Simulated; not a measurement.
# Property card for Zn3N2

Zn3N2:
```yaml
crystal:
  lattice:
    - [-4.84414, 4.84414, 4.84414]
    - [4.84414, -4.84414, 4.84414]
    - [4.84414, 4.84414, -4.84414]
  atoms:
    - { symbol: Zn, position: [0.27724, 0.02611, 0.04870] }
    - { symbol: Zn, position: [0.72276, 0.97389, 0.95130] }
    - { symbol: Zn, position: [0.47741, 0.22854, 0.45130] }
    - { symbol: Zn, position: [0.52259, 0.77146, 0.54870] }
    - { symbol: Zn, position: [0.22276, 0.27146, 0.74887] }
    - { symbol: Zn, position: [0.77724, 0.72854, 0.25113] }
    - { symbol: Zn, position: [0.02259, 0.47389, 0.75113] }
    - { symbol: Zn, position: [0.97741, 0.52611, 0.24887] }
    - { symbol: Zn, position: [0.04870, 0.27724, 0.02611] }
    - { symbol: Zn, position: [0.95130, 0.72276, 0.97389] }
    - { symbol: Zn, position: [0.45130, 0.47741, 0.22854] }
    - { symbol: Zn, position: [0.54870, 0.52259, 0.77146] }
    - { symbol: Zn, position: [0.74887, 0.22276, 0.27146] }
    - { symbol: Zn, position: [0.25113, 0.77724, 0.72854] }
    - { symbol: Zn, position: [0.75113, 0.02259, 0.47389] }
    - { symbol: Zn, position: [0.24887, 0.97741, 0.52611] }
    - { symbol: Zn, position: [0.02611, 0.04870, 0.27724] }
    - { symbol: Zn, position: [0.97389, 0.95130, 0.72276] }
    - { symbol: Zn, position: [0.22854, 0.45130, 0.47741] }
    - { symbol: Zn, position: [0.77146, 0.54870, 0.52259] }
    - { symbol: Zn, position: [0.27146, 0.74887, 0.22276] }
    - { symbol: Zn, position: [0.72854, 0.25113, 0.77724] }
    - { symbol: Zn, position: [0.47389, 0.75113, 0.02259] }
    - { symbol: Zn, position: [0.52611, 0.24887, 0.97741] }
    - { symbol: N, position: [0.73015, 0.48015, 0.25000] }
    - { symbol: N, position: [0.26985, 0.51985, 0.75000] }
    - { symbol: N, position: [0.76985, 0.01985, 0.75000] }
    - { symbol: N, position: [0.23015, 0.98015, 0.25000] }
    - { symbol: N, position: [0.25000, 0.73015, 0.48015] }
    - { symbol: N, position: [0.75000, 0.26985, 0.51985] }
    - { symbol: N, position: [0.75000, 0.76985, 0.01985] }
    - { symbol: N, position: [0.25000, 0.23015, 0.98015] }
    - { symbol: N, position: [0.48015, 0.25000, 0.73015] }
    - { symbol: N, position: [0.51985, 0.75000, 0.26985] }
    - { symbol: N, position: [0.01985, 0.75000, 0.76985] }
    - { symbol: N, position: [0.98015, 0.25000, 0.23015] }
    - { symbol: N, position: [0.50000, 0.00000, 0.00000] }
    - { symbol: N, position: [0.50000, 0.50000, 0.50000] }
    - { symbol: N, position: [0.00000, 0.00000, 0.50000] }
    - { symbol: N, position: [0.00000, 0.50000, 0.00000] }
```

Space group Ia-3 (No. 206), anti-bixbyite; conventional cell a = b = c = 9.6883 Å, α = β = γ = 90.00°.

Method: PBEsol in a plane-wave PAW code. The cell and atoms are relaxed at this level. Other levels are named where they apply.

Cell and energy:

```
Quantity                                                       Value
-----------------------------------------------------  -------------
Volume per atom                                             11.37 Å³
Density                                                   6.55 g/cm³
Formation energy from the elements (no fitted shifts)  0.039 eV/atom
```

Electronic structure:

```
Item                                                                                                        Value
------------------------------------  ---------------------------------------------------------------------------
Electronic character                  no gap, with almost no states at the Fermi level (zero-gap or semimetallic)
Density of states at the Fermi level                                 0.00 states/eV per atom (mean over ±0.08 eV)
```

Mechanics:

```
Quantity                                                                      Result
--------------------------------------------  --------------------------------------
Elastic constants (relaxed ions, GPa)               C11 = 216, C12 = 116, C44 = 72.1
Mechanical stability                          stable (all eigenvalues of C positive)
Hill bulk and shear moduli                                          149 and 62.2 GPa
Young's modulus                                                              164 GPa
Poisson's ratio                                                                 0.32
Debye temperature from the elastic constants                                   457 K
```

Measured values beside these (the calculation is for a static lattice, so differences also hold thermal and zero-point effects unless the basis says static lattice):

```tsv
quantity	measured	PBEsol	basis and source
ΔH_f (eV/atom)	-0.05	0.04	room temperature; 298 K; as given in Rico Friedrich, Stefano Curtarolo, The Journal of Chemical Physics (2024), arXiv:2310.18187
```

The PBEsol relaxation kept the symmetry of its start. As this level gives no gap, shear constants depend on the k-mesh and smearing (Fermi–Dirac, 0.1 eV here). The references are the lowest solids computed at this level, not always the standard phases (solids in place of the gases).

Potentials: the later of the program's two PAW sets.
